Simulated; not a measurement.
# AlSiH2 (doublet): PBE, r2SCAN, PBE0, B3LYP, wB97M-V, B2PLYP, RPA-PBE over vertical spin and charge gaps, cc-pVTZ, part 2 of 3

Gaussian basis; cc-pVTZ, all electrons in the functionals, frozen cores in the correlation of double hybrids and RPA. Earlier steps stand in the parts before.

### Step 12. PBE0, charge 1, singlet

Contents of in.yaml:

```yaml
crystal:
  periodic: [false, false, false]
  atoms:
    - {symbol: Si, position_ang: [-0.056321, 0.000000, 1.156776]}
    - {symbol: Al, position_ang: [0.030473, 0.000000, -1.350744]}
    - {symbol: H, position_ang: [0.376805, -1.189387, 1.962674]}
    - {symbol: H, position_ang: [0.376805, 1.189387, 1.962674]}
basis:
  gaussian: {orbitals: cc-pVTZ}
total_charge: 1
magnetization: {spin_polarized: true, initial_magnetization: 0}
hamiltonian: {xc: {name: PBE0}}
output: {orbitals: {seedname: orbitals}}
```

Run with:

```
> dft run in.yaml --threads 1 --pin off --events-out ev --progress --plain --max-ram 2816MiB --backend cpu
```

The program printed, cut to the lines that bear on the results:

```text
Functional definition: PBE0
  name "PBE0"
  cite "Adamo & Barone, J. Chem. Phys. 110, 6158 (1999) doi:10.1063/1.478522"
  cite "Perdew, Burke & Ernzerhof, Phys. Rev. Lett. 77, 3865 (1996) doi:10.1103/PhysRevLett.77.3865"
  parent pbe
[...]
689 factors; their error is unknown
[...]
mean field -14491.40512729 eV, -532.5493158007 hartree, gradient 2.2e-5 eV, S^2 0.484108; 6 other end points of the search recorded, 0 dependent functions left out
reference -14491.40515605 eV, -532.5493168577 hartree; 14, 14 occupied and 82, 82 virtual orbitals, 689 factors
Total energy: -14491.40515605 eV, -532.5493168577 hartree
```

It took 5.5 s on 1 thread of AMD EPYC 7R13, shared host.

From the report: ⟨S²⟩ of the determinant 0.484 (pure singlet: 0.00).

From charge 0, doublet: +721.8 kJ/mol.

### Step 13. PBE0, charge 1, triplet

Changes to in.yaml since step 12:

```diff
@@ -10,3 +10,3 @@
 total_charge: 1
-magnetization: {spin_polarized: true, initial_magnetization: 0}
+magnetization: {spin_polarized: true, initial_magnetization: 2}
 hamiltonian: {xc: {name: PBE0}}
```

Run with:

```
> dft run in.yaml --threads 2 --pin off --events-out ev --progress --plain --max-ram 16896MiB --backend cuda --devices 0, --max-vram 18GiB
```

The program printed, cut to the lines that bear on the results:

```text
Functional definition: PBE0
  name "PBE0"
  cite "Adamo & Barone, J. Chem. Phys. 110, 6158 (1999) doi:10.1063/1.478522"
  cite "Perdew, Burke & Ernzerhof, Phys. Rev. Lett. 77, 3865 (1996) doi:10.1103/PhysRevLett.77.3865"
  parent pbe
[...]
689 factors; their error is unknown
[...]
mean field -14491.06117231 eV, -532.5366756884 hartree, gradient 2.4e-5 eV, S^2 2.010771; 0 other end points of the search recorded, 0 dependent functions left out
reference -14491.06120256 eV, -532.5366767999 hartree; 15, 13 occupied and 81, 83 virtual orbitals, 689 factors
Total energy: -14491.06120256 eV, -532.5366767999 hartree
```

Run time: 1.4 s. Hardware: 1 × H100 (card shared with other runs) with 2 threads of AMD EPYC 7R13, shared host; peak host memory 0.81 GiB.

From the report: ⟨S²⟩ of the determinant 2.011 (pure triplet: 2.00).

From charge 0, doublet: +755.0 kJ/mol.

### Step 14. B3LYP, charge 0, doublet

Changes to in.yaml since step 13:

```diff
@@ -9,5 +9,3 @@
   gaussian: {orbitals: cc-pVTZ}
-total_charge: 1
-magnetization: {spin_polarized: true, initial_magnetization: 2}
-hamiltonian: {xc: {name: PBE0}}
-output: {orbitals: {seedname: orbitals}}
+magnetization: {spin_polarized: true, initial_magnetization: 1}
+hamiltonian: {xc: {name: B3LYP}}
```

Same command.

The program printed, cut to the lines that bear on the results:

```text
Functional definition: B3LYP
  name "B3LYP"
  cite "Stephens, Devlin, Chabalowski & Frisch, J. Phys. Chem. 98, 11623 (1994) doi:10.1021/j100096a001"
  cite "Becke, Phys. Rev. A 38, 3098 (1988) doi:10.1103/PhysRevA.38.3098"
  cite "Lee, Yang & Parr, Phys. Rev. B 37, 785 (1988) doi:10.1103/PhysRevB.37.785"
  cite "Vosko, Wilk & Nusair, Can. J. Phys. 58, 1200 (1980) doi:10.1139/p80-159"
[...]
689 factors; their error is unknown
[...]
mean field -14506.58210525 eV, -533.1070594535 hartree, gradient 5.1e-5 eV, S^2 0.769768; 3 other end points of the search recorded, 0 dependent functions left out
reference -14506.58231628 eV, -533.1070672086 hartree; 15, 14 occupied and 81, 82 virtual orbitals, 689 factors
Total energy: -14506.58231628 eV, -533.1070672086 hartree
```

Run time: 4.5 s. Hardware: 1 × H100 (card shared with other runs) with 2 threads of AMD EPYC 7R13, shared host; peak host memory 0.81 GiB.

From the report: ⟨S²⟩ of the determinant 0.770 (pure doublet: 0.75).

### Step 15. B3LYP, charge 0, quartet

Changes to in.yaml since step 14:

```diff
@@ -9,3 +9,3 @@
   gaussian: {orbitals: cc-pVTZ}
-magnetization: {spin_polarized: true, initial_magnetization: 1}
+magnetization: {spin_polarized: true, initial_magnetization: 3}
 hamiltonian: {xc: {name: B3LYP}}
```

Same command.

The program printed, cut to the lines that bear on the results:

```text
Functional definition: B3LYP
  name "B3LYP"
  cite "Stephens, Devlin, Chabalowski & Frisch, J. Phys. Chem. 98, 11623 (1994) doi:10.1021/j100096a001"
  cite "Becke, Phys. Rev. A 38, 3098 (1988) doi:10.1103/PhysRevA.38.3098"
  cite "Lee, Yang & Parr, Phys. Rev. B 37, 785 (1988) doi:10.1103/PhysRevB.37.785"
  cite "Vosko, Wilk & Nusair, Can. J. Phys. 58, 1200 (1980) doi:10.1139/p80-159"
[...]
689 factors; their error is unknown
[...]
mean field -14504.83665297 eV, -533.0429152653 hartree, gradient 7.7e-6 eV, S^2 3.755238; 1 other end points of the search recorded, 0 dependent functions left out
reference -14504.83686648 eV, -533.0429231116 hartree; 16, 13 occupied and 80, 83 virtual orbitals, 689 factors
Total energy: -14504.83686648 eV, -533.0429231116 hartree
```

Wall time 1.7 s (1 × H100 (card shared with other runs) with 2 threads of AMD EPYC 7R13, shared host); peak host memory 0.81 GiB.

From the report: ⟨S²⟩ of the determinant 3.755 (pure quartet: 3.75).

From charge 0, doublet: +168.4 kJ/mol.

### Step 16. B3LYP, charge 1, singlet

Changes to in.yaml since step 15:

```diff
@@ -9,3 +9,4 @@
   gaussian: {orbitals: cc-pVTZ}
-magnetization: {spin_polarized: true, initial_magnetization: 3}
+total_charge: 1
+magnetization: {spin_polarized: true, initial_magnetization: 0}
 hamiltonian: {xc: {name: B3LYP}}
```

Run with:

```
> dft run in.yaml --threads 1 --pin off --events-out ev --progress --plain --max-ram 2816MiB --backend cpu
```

The program printed, cut to the lines that bear on the results:

```text
Functional definition: B3LYP
  name "B3LYP"
  cite "Stephens, Devlin, Chabalowski & Frisch, J. Phys. Chem. 98, 11623 (1994) doi:10.1021/j100096a001"
  cite "Becke, Phys. Rev. A 38, 3098 (1988) doi:10.1103/PhysRevA.38.3098"
  cite "Lee, Yang & Parr, Phys. Rev. B 37, 785 (1988) doi:10.1103/PhysRevB.37.785"
  cite "Vosko, Wilk & Nusair, Can. J. Phys. 58, 1200 (1980) doi:10.1139/p80-159"
[...]
689 factors; their error is unknown
[...]
mean field -14499.16779109 eV, -532.8345884337 hartree, gradient 2.3e-5 eV, S^2 0.271107; 3 other end points of the search recorded, 0 dependent functions left out
reference -14499.16801332 eV, -532.8345966006 hartree; 14, 14 occupied and 82, 82 virtual orbitals, 689 factors
Total energy: -14499.16801332 eV, -532.8345966006 hartree
```

It took 6 s on 1 thread of AMD EPYC 7R13, shared host; peak memory 0.26 GiB.

From the report: ⟨S²⟩ of the determinant 0.271 (pure singlet: 0.00).

From charge 0, doublet: +715.4 kJ/mol.

### Step 17. B3LYP, charge 1, triplet

Changes to in.yaml since step 16:

```diff
@@ -10,3 +10,3 @@
 total_charge: 1
-magnetization: {spin_polarized: true, initial_magnetization: 0}
+magnetization: {spin_polarized: true, initial_magnetization: 2}
 hamiltonian: {xc: {name: B3LYP}}
```

Run with:

```
> dft run in.yaml --threads 2 --pin off --events-out ev --progress --plain --max-ram 16896MiB --backend cuda --devices 0, --max-vram 18GiB
```

The program printed, cut to the lines that bear on the results:

```text
Functional definition: B3LYP
  name "B3LYP"
  cite "Stephens, Devlin, Chabalowski & Frisch, J. Phys. Chem. 98, 11623 (1994) doi:10.1021/j100096a001"
  cite "Becke, Phys. Rev. A 38, 3098 (1988) doi:10.1103/PhysRevA.38.3098"
  cite "Lee, Yang & Parr, Phys. Rev. B 37, 785 (1988) doi:10.1103/PhysRevB.37.785"
  cite "Vosko, Wilk & Nusair, Can. J. Phys. 58, 1200 (1980) doi:10.1139/p80-159"
[...]
689 factors; their error is unknown
[...]
mean field -14498.66452385 eV, -532.8160937036 hartree, gradient 2.9e-5 eV, S^2 2.007364; 0 other end points of the search recorded, 0 dependent functions left out
reference -14498.66474563 eV, -532.8161018540 hartree; 15, 13 occupied and 81, 83 virtual orbitals, 689 factors
Total energy: -14498.66474563 eV, -532.8161018540 hartree
```

Run time: 1.8 s. Hardware: 1 × H100 (card shared with other runs) with 2 threads of AMD EPYC 7R13, shared host; peak host memory 0.81 GiB.

From the report: ⟨S²⟩ of the determinant 2.007 (pure triplet: 2.00).

From charge 0, doublet: +763.9 kJ/mol.

### Step 18. wB97M-V, charge 0, doublet

Changes to in.yaml since step 17:

```diff
@@ -9,4 +9,4 @@
   gaussian: {orbitals: cc-pVTZ}
-total_charge: 1
-magnetization: {spin_polarized: true, initial_magnetization: 2}
-hamiltonian: {xc: {name: B3LYP}}
+magnetization: {spin_polarized: true, initial_magnetization: 1}
+hamiltonian: {xc: {name: wB97M-V}}
+output: {forces: true, orbitals: {seedname: orbitals}}
```

Launched as before.

The program printed:

```text
Functional definition: wB97M-V
  name "wB97M-V"
  cite "Mardirossian & Head-Gordon, J. Chem. Phys. 144, 214110 (2016) doi:10.1063/1.4952647"
  cite "Becke, J. Chem. Phys. 107, 8554 (1997) doi:10.1063/1.475007"
  cite "Vydrov & Van Voorhis, J. Chem. Phys. 133, 244103 (2010) doi:10.1063/1.3521275"
  # Of w^i u^j: cxij and so on, Table III.
  parameter omega = 0.3/bohr
  parameter cx = 0.15
  parameter cx01 = 1.007
  parameter cx10 = 0.259
  parameter css00 = 0.443
  parameter css04 = -1.437
  parameter css10 = -4.535
  parameter css20 = -3.390
  parameter css43 = 4.278
  parameter cos00 = 1.000
  parameter cos10 = 1.358
  parameter cos20 = 2.924
  parameter cos21 = -8.812
  parameter cos60 = -1.390
  parameter cos61 = 9.142
  parameter b = 6.0
  parameter c = 0.01
  gx(w, u) = 1 - cx + cx01*u + cx10*w
  gss(w, u) = css00 + css04*u^4 + css10*w + css20*w^2 + css43*w^4*u^3
  gos(w, u) = cos00 + cos10*w + (cos20 + cos21*u)*w^2 + (cos60 + cos61*u)*w^6
  exchange = spin_sum(e_x_unif_sr(omega)*gx(b97_w, b97_u_x)) + cx*exact_x_sr(omega) + exact_x_lr(omega)
  correlation = spin_sum(e_c_pw_mod_same_spin*gss(b97_w, b97_u_same))
      + integral(e_c_pw_mod_opposite_spin*gos(b97_w_opposite, b97_u_opposite)) + vv10(b, c)
677 factors; their error is unknown
157 factors; integrals over basis functions are off by at most 6.2e-5 eV
mean field evaluation 1: about -14503.1052 eV, gradient 8.3e0 eV
mean field evaluation 2: about -14503.8730 eV, gradient 4.9e0 eV
mean field evaluation 4: about -14504.0868 eV, gradient 4.6e-1 eV
mean field evaluation 8: about -14504.1122 eV, gradient 6.1e-2 eV
mean field evaluation 16: about -14504.1321 eV, gradient 8.5e-4 eV
mean field -14504.13206455 eV, -533.0170221184 hartree, gradient 4.0e-5 eV, S^2 0.758676; 3 other end points of the search recorded, 0 dependent functions left out
the calculation of the forces begins
reference -14504.13210371 eV, -533.0170235573 hartree; 15, 14 occupied and 81, 82 virtual orbitals, 677 factors
Total energy: -14504.13210371 eV, -533.0170235573 hartree
Atom 0 at    -0.056321     0.000000     1.156776 Å, force     0.133655    -0.000000     0.117707 eV/Å
Atom 1 at     0.030473     0.000000    -1.350744 Å, force    -0.025258     0.000000    -0.077860 eV/Å
Atom 2 at     0.376805    -1.189387     1.962674 Å, force    -0.054198     0.087882    -0.019924 eV/Å
Atom 3 at     0.376805     1.189387     1.962674 Å, force    -0.054198    -0.087882    -0.019924 eV/Å
Dipole moment:    -0.028883     0.000000    -0.251776 e Å
```

Wall time 12 s (1 × H100 (card shared with other runs) with 2 threads of AMD EPYC 7R13, shared host); peak host memory 0.89 GiB.

From the report: ⟨S²⟩ of the determinant 0.759 (pure doublet: 0.75).

### Step 19. wB97M-V, charge 0, quartet

Changes to in.yaml since step 18:

```diff
@@ -9,4 +9,4 @@
   gaussian: {orbitals: cc-pVTZ}
-magnetization: {spin_polarized: true, initial_magnetization: 1}
+magnetization: {spin_polarized: true, initial_magnetization: 3}
 hamiltonian: {xc: {name: wB97M-V}}
-output: {forces: true, orbitals: {seedname: orbitals}}
+output: {orbitals: {seedname: orbitals}}
```

Same command.

The program printed, cut to the lines that bear on the results:

```text
Functional definition: wB97M-V
  name "wB97M-V"
  cite "Mardirossian & Head-Gordon, J. Chem. Phys. 144, 214110 (2016) doi:10.1063/1.4952647"
  cite "Becke, J. Chem. Phys. 107, 8554 (1997) doi:10.1063/1.475007"
  cite "Vydrov & Van Voorhis, J. Chem. Phys. 133, 244103 (2010) doi:10.1063/1.3521275"
  # Of w^i u^j: cxij and so on, Table III.
[...]
  gx(w, u) = 1 - cx + cx01*u + cx10*w
[...]
      + integral(e_c_pw_mod_opposite_spin*gos(b97_w_opposite, b97_u_opposite)) + vv10(b, c)
677 factors; their error is unknown
157 factors; integrals over basis functions are off by at most 6.2e-5 eV
[...]
mean field -14502.24485069 eV, -532.9476682881 hartree, gradient 3.1e-5 eV, S^2 3.754756; 1 other end points of the search recorded, 0 dependent functions left out
reference -14502.24488877 eV, -532.9476696877 hartree; 16, 13 occupied and 80, 83 virtual orbitals, 677 factors
Total energy: -14502.24488877 eV, -532.9476696877 hartree
```

Run time: 3 s. Hardware: 1 × H100 (card shared with other runs) with 2 threads of AMD EPYC 7R13, shared host; peak host memory 0.89 GiB.

From the report: ⟨S²⟩ of the determinant 3.755 (pure quartet: 3.75).

From charge 0, doublet: +182.1 kJ/mol.

### Step 20. wB97M-V, charge 1, singlet

Changes to in.yaml since step 19:

```diff
@@ -9,3 +9,4 @@
   gaussian: {orbitals: cc-pVTZ}
-magnetization: {spin_polarized: true, initial_magnetization: 3}
+total_charge: 1
+magnetization: {spin_polarized: true, initial_magnetization: 0}
 hamiltonian: {xc: {name: wB97M-V}}
```

Run with:

```
> dft run in.yaml --threads 1 --pin off --events-out ev --progress --plain --max-ram 2816MiB --backend cpu
```

The program printed, cut to the lines that bear on the results:

```text
Functional definition: wB97M-V
  name "wB97M-V"
  cite "Mardirossian & Head-Gordon, J. Chem. Phys. 144, 214110 (2016) doi:10.1063/1.4952647"
  cite "Becke, J. Chem. Phys. 107, 8554 (1997) doi:10.1063/1.475007"
  cite "Vydrov & Van Voorhis, J. Chem. Phys. 133, 244103 (2010) doi:10.1063/1.3521275"
  # Of w^i u^j: cxij and so on, Table III.
[...]
  gx(w, u) = 1 - cx + cx01*u + cx10*w
[...]
      + integral(e_c_pw_mod_opposite_spin*gos(b97_w_opposite, b97_u_opposite)) + vv10(b, c)
677 factors; their error is unknown
157 factors; integrals over basis functions are off by at most 6.2e-5 eV
[...]
mean field -14496.89404770 eV, -532.7510299054 hartree, gradient 3.1e-6 eV, S^2 0.000000; 1 other end points of the search recorded, 0 dependent functions left out
reference -14496.89409037 eV, -532.7510314733 hartree; 14, 14 occupied and 82, 82 virtual orbitals, 677 factors
Total energy: -14496.89409037 eV, -532.7510314733 hartree
```

Run time: 16 s. Hardware: 1 thread of AMD EPYC 7R13, shared host; peak memory 0.39 GiB.

From the report: ⟨S²⟩ of the determinant 0.000 (pure singlet: 0.00).

From charge 0, doublet: +698.4 kJ/mol.

### Step 21. wB97M-V, charge 1, triplet

Changes to in.yaml since step 20:

```diff
@@ -10,3 +10,3 @@
 total_charge: 1
-magnetization: {spin_polarized: true, initial_magnetization: 0}
+magnetization: {spin_polarized: true, initial_magnetization: 2}
 hamiltonian: {xc: {name: wB97M-V}}
```

Run with:

```
> dft run in.yaml --threads 2 --pin off --events-out ev --progress --plain --max-ram 16896MiB --backend cuda --devices 0, --max-vram 18GiB
```

The program printed, cut to the lines that bear on the results:

```text
Functional definition: wB97M-V
  name "wB97M-V"
  cite "Mardirossian & Head-Gordon, J. Chem. Phys. 144, 214110 (2016) doi:10.1063/1.4952647"
  cite "Becke, J. Chem. Phys. 107, 8554 (1997) doi:10.1063/1.475007"
  cite "Vydrov & Van Voorhis, J. Chem. Phys. 133, 244103 (2010) doi:10.1063/1.3521275"
  # Of w^i u^j: cxij and so on, Table III.
[...]
  gx(w, u) = 1 - cx + cx01*u + cx10*w
[...]
      + integral(e_c_pw_mod_opposite_spin*gos(b97_w_opposite, b97_u_opposite)) + vv10(b, c)
677 factors; their error is unknown
157 factors; integrals over basis functions are off by at most 6.2e-5 eV
[...]
mean field -14496.24079990 eV, -532.7270234913 hartree, gradient 6.4e-5 eV, S^2 2.006506; 0 other end points of the search recorded, 0 dependent functions left out
reference -14496.24084132 eV, -532.7270250134 hartree; 15, 13 occupied and 81, 83 virtual orbitals, 677 factors
Total energy: -14496.24084132 eV, -532.7270250134 hartree
```

Wall time 3.7 s (1 × H100 (card shared with other runs) with 2 threads of AMD EPYC 7R13, shared host); peak host memory 0.88 GiB.

From the report: ⟨S²⟩ of the determinant 2.007 (pure triplet: 2.00).

From charge 0, doublet: +761.4 kJ/mol.

(Part 2 of 3 ends here.)
